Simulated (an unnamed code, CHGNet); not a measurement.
# Wurtzite CdS, formation enthalpy

Reference value: -0.78 eV/atom (measured, 298 K, not corrected to a static lattice, our sources range from -0.839 to -0.774; as tabulated in Zhang et al. (2018), doi:10.1038/s41524-018-0065-z).

| level (code) | value (eV/atom) |
|---|---|
| CHGNet-r²SCAN | -0.772 |
| LDA (unnamed code) | -0.635 |
| PBE (unnamed code) | -0.660 |
| PBEsol (unnamed code) | -0.637 |
| PBE-D3(BJ) (unnamed code) | -0.641 |
| PBE-D4 (unnamed code) | -0.656 |
| rVV10 (unnamed code) | -0.661 |
| r²SCAN (unnamed code) | (withheld) |

Question: Fill in the missing entries.

Answer: 
- r²SCAN (unnamed code), value (eV/atom): -0.810

Differences against the reference: CHGNet-r²SCAN +0.008 eV/atom, LDA +0.145 eV/atom, PBE +0.120 eV/atom, PBEsol +0.143 eV/atom, PBE-D3(BJ) +0.139 eV/atom, PBE-D4 +0.124 eV/atom, rVV10 +0.119 eV/atom, r²SCAN -0.030 eV/atom.

Once the reference is moved by up to 0.059 eV/atom (a margin picked here for doubts on the reference and the settings, and for temperature and zero-point motion) and values within 0.010 eV/atom count as equal, the nearest can be CHGNet-r²SCAN (+0.008 eV/atom), r²SCAN (-0.030 eV/atom), rVV10 (+0.119 eV/atom) or PBE (+0.120 eV/atom). Within 0.3 eV/atom: CHGNet-r²SCAN, LDA, PBE, PBEsol, PBE-D3(BJ), PBE-D4, rVV10, r²SCAN.

The measured value isn't corrected to a static lattice, so vibrations enter the comparison.  Each level is taken at its own relaxed cell. The unnamed code's density-functional and Hartree–Fock values are scalar-relativistic unless marked +SOC, with PAW data made under PBE.

Machine-learned potentials (CHGNet-r²SCAN) are trained on DFT data: a solid inside that data is no test of them.

Differences are worked out from the printed values.
